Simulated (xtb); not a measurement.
xtb input (GFN2-xTB):

```bash
xtb mol.xyz --gfn 2 --sp --chrg 0 --uhf 1
```
mol.xyz:
```
10

C      0.00208896     0.11076286     0.56554208
C      0.00769666     1.29361937    -0.33312299
C     -0.00859851    -1.22977573    -0.19896260
H     -0.87541578     0.14180117     1.21884811
H      0.88120435     0.13115753     1.21648066
H     -0.01458955    -2.07109408     0.49776324
H      0.93564434     1.69815158    -0.71482722
H     -0.91438724     1.68006178    -0.74684719
H     -0.89180820    -1.30714854    -0.83534718
H      0.87222938    -1.32056836    -0.83680937
```

Output:

```
-----------------------------------------------------------
     |                   =====================                   |
     |                           x T B                           |
     |                   =====================                   |
     |                         S. Grimme                         |
     |          Mulliken Center for Theoretical Chemistry        |
     |                    University of Bonn                     |
      -----------------------------------------------------------

   xtb is free software: you can redistribute it and/or modify it under
   the terms of the GNU Lesser General Public License as published by
   the Free Software Foundation, either version 3 of the License, or
   (at your option) any later version.

   xtb is distributed in the hope that it will be useful,
   but WITHOUT ANY WARRANTY; without even the implied warranty of
   MERCHANTABILITY or FITNESS FOR A PARTICULAR PURPOSE.  See the
   GNU Lesser General Public License for more details.

   Cite this work as:
   * C. Bannwarth, E. Caldeweyher, S. Ehlert, A. Hansen, P. Pracht,
     J. Seibert, S. Spicher, S. Grimme, WIREs Comput. Mol. Sci., 2020, 11,
     e01493. DOI: 10.1002/wcms.1493

   for GFN2-xTB:
   * C. Bannwarth, S. Ehlert and S. Grimme., J. Chem. Theory Comput., 2019,
     15, 1652-1671. DOI: 10.1021/acs.jctc.8b01176
   for GFN1-xTB:
   * S. Grimme, C. Bannwarth, P. Shushkov, J. Chem. Theory Comput., 2017,
     13, 1989-2009. DOI: 10.1021/acs.jctc.7b00118
   for GFN0-xTB:
   * P. Pracht, E. Caldeweyher, S. Ehlert, S. Grimme, ChemRxiv, 2019, preprint.
     DOI: 10.26434/chemrxiv.8326202.v1
   for GFN-FF:
   * S. Spicher and S. Grimme, Angew. Chem. Int. Ed., 2020, 59, 15665-15673.
     DOI: 10.1002/anie.202004239

   for ALPB and GBSA implicit solvation:
   * S. Ehlert, M. Stahn, S. Spicher, S. Grimme, J. Chem. Theory Comput.,
     2021, 17, 4250-4261. DOI: 10.1021/acs.jctc.1c00471

   for ddCOSMO and CPCM-X implicit solvation:
   * M. Stahn, S. Ehlert, S. Grimme, J. Phys. Chem. A,
     2023, XX, XXXX-XXXX. DOI: 10.1021/acs.jpca.3c04382

   for DFT-D4:
   * E. Caldeweyher, C. Bannwarth and S. Grimme, J. Chem. Phys., 2017,
     147, 034112. DOI: 10.1063/1.4993215
   * E. Caldeweyher, S. Ehlert, A. Hansen, H. Neugebauer, S. Spicher,
     C. Bannwarth and S. Grimme, J. Chem. Phys., 2019, 150, 154122.
     DOI: 10.1063/1.5090222
   * E. Caldeweyher, J.-M. Mewes, S. Ehlert and S. Grimme, Phys. Chem. Chem. Phys.
     2020, 22, 8499-8512. DOI: 10.1039/D0CP00502A

   for sTDA-xTB:
   * S. Grimme and C. Bannwarth, J. Chem. Phys., 2016, 145, 054103.
     DOI: 10.1063/1.4959605

   in the mass-spec context:
   * V. Asgeirsson, C. Bauer and S. Grimme, Chem. Sci., 2017, 8, 4879.
[...]
 iterations                     ...        0 min,  0.001 sec ( 49.639%)
 molecular gradient             ...        0 min,  0.001 sec ( 28.403%)
 printout                       ...        0 min,  0.000 sec (  3.646%)

         :::::::::::::::::::::::::::::::::::::::::::::::::::::
         ::                     SUMMARY                     ::
         :::::::::::::::::::::::::::::::::::::::::::::::::::::
         :: total energy              -9.898705180009 Eh    ::
         :: gradient norm              0.013390572553 Eh/a0 ::
         :: HOMO-LUMO gap             11.132269181240 eV    ::
         ::.................................................::
         :: SCC energy               -10.047404413132 Eh    ::
         :: -> isotropic ES            0.002478475968 Eh    ::
         :: -> anisotropic ES          0.003690011195 Eh    ::
         :: -> anisotropic XC          0.008573166731 Eh    ::
         :: -> dispersion             -0.003558890707 Eh    ::
         :: repulsion energy           0.148699233124 Eh    ::
         :: add. restraining           0.000000000000 Eh    ::
         :: total charge              -0.000000000000 e     ::
         :::::::::::::::::::::::::::::::::::::::::::::::::::::

           -------------------------------------------------
          |                Property Printout                |
           -------------------------------------------------

    * Orbital Energies and Occupations

         #    Occupation            Energy/Eh            Energy/eV
      -------------------------------------------------------------
         1        2.0000           -0.6133209             -16.6893
         2        2.0000           -0.5794975             -15.7689
         3        2.0000           -0.5475713             -14.9002
         4        2.0000           -0.5077213             -13.8158
         5        2.0000           -0.4913647             -13.3707
         6        2.0000           -0.4683742             -12.7451
         7        2.0000           -0.4633097             -12.6073
         8        2.0000           -0.4410037             -12.0003
         9        2.0000           -0.4246116             -11.5543
        10        1.0000           -0.3083228              -8.3899 (HOMO)
        11                          0.1007806               2.7424 (LUMO)
        12                          0.1295950               3.5265
        13                          0.1396719               3.8007
        14                          0.1656401               4.5073
        15                          0.1836704               4.9979
Note: The following floating-point exceptions are signalling: IEEE_UNDERFLOW_FLAG IEEE_DENORMAL
normal termination of xtb
        16                          0.2238022               6.0900
        17                          0.2270738               6.1790
        18                          0.2920966               7.9484
        19                          0.3496641               9.5148
      -------------------------------------------------------------
                  HL-Gap            0.4091034 Eh           11.1323 eV
             Fermi-level           -0.2351191 Eh           -6.3979 eV

     #   Z          covCN         q      C6AA      α(0)
     1   6 C        3.799    -0.040    21.296     6.571
     2   6 C        2.831    -0.108    30.722     9.083
     3   6 C        3.749    -0.096    22.396     6.750
     4   1 H        0.924     0.038     2.479     2.462
     5   1 H        0.924     0.037     2.489     2.467
     6   1 H        0.924     0.036     2.501     2.473
     7   1 H        0.925     0.030     2.582     2.513
     8   1 H        0.925     0.030     2.583     2.513
     9   1 H        0.924     0.036     2.496     2.471
    10   1 H        0.924     0.036     2.498     2.472

 Mol. C6AA /au·bohr⁶  :        673.886140
 Mol. C8AA /au·bohr⁸  :      14045.851144
 Mol. α(0) /au        :         39.774229

Wiberg/Mayer (AO) data.
largest (>0.10) Wiberg bond orders for each atom

 ---------------------------------------------------------------------------
     #   Z sym  total        # sym  WBO       # sym  WBO       # sym  WBO
 ---------------------------------------------------------------------------
     1   6 C    3.997 --     2 C    1.094     5 H    0.969     4 H    0.966
                             3 C    0.965
     2   6 C    3.168 --     1 C    1.094     7 H    0.986     8 H    0.986
     3   6 C    3.992 --    10 H    0.989     9 H    0.989     6 H    0.985
                             1 C    0.965
     4   1 H    0.998 --     1 C    0.966
     5   1 H    0.999 --     1 C    0.969
     6   1 H    0.999 --     3 C    0.985
     7   1 H    0.999 --     2 C    0.986
     8   1 H    0.999 --     2 C    0.986
     9   1 H    0.999 --     3 C    0.989
    10   1 H    0.999 --     3 C    0.989
 ---------------------------------------------------------------------------

Topologies differ in total number of bonds
Writing topology from bond orders to xtbtopo.mol

molecular dipole:
                 x           y           z       tot (Debye)
 q only:       -0.002      -0.160       0.068
   full:       -0.002      -0.191       0.043       0.497
molecular quadrupole (traceless):
                xx          xy          yy          xz          yz          zz
 q only:        0.052       0.005      -0.149       0.001       0.006       0.096
  q+dip:        1.141       0.019      -1.039       0.016      -0.850      -0.101
   full:        0.618       0.011      -0.686       0.006      -0.386       0.068

           -------------------------------------------------
          | TOTAL ENERGY               -9.898705180009 Eh   |
          | GRADIENT NORM               0.013390572553 Eh/α |
          | HOMO-LUMO GAP              11.132269181240 eV   |
           -------------------------------------------------

------------------------------------------------------------------------
------------------------------------------------------------------------
 total:
 SCF:
```
